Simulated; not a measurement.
With DFT-HSE06 with PAW potentials, BeO in the wurtzite structure (P6_3mc) relaxes to a = 2.686 Å, c = 4.359 Å. Be has 4 nearest neighbours from 1.64 Å (tetrahedral); O has 4 nearest neighbours from 1.64 Å (tetrahedral).

The Kohn–Sham gap is 9.64 eV (direct). The valence maximum lies at Γ and the conduction minimum at Γ.

An equation-of-state fit gives a bulk modulus of 2280 kbar. Bader charges are Be +1.75, O -1.75 e.

Measured, for comparison: gap (eV) 11.29 [Γ/Γ; static lattice; as given in Anna Miglio, Véronique Brousseau-Couture, Emile Godbout et al., npj Computational Materials (2020), arXiv:2011.12765] against 9.64. The calculation is for a static lattice.

Symmetry was held in the HSE06 relaxation. The hybrid was solved on a coarse mesh, the path and, where they were found, the r²SCAN edge points; its band edges are the extreme levels among these.

Potentials: the earlier of the program's two PAW sets. The files were generated under PBE; for other functionals the program regenerates the frozen cores, and for LDA and PBEsol the local potential too.
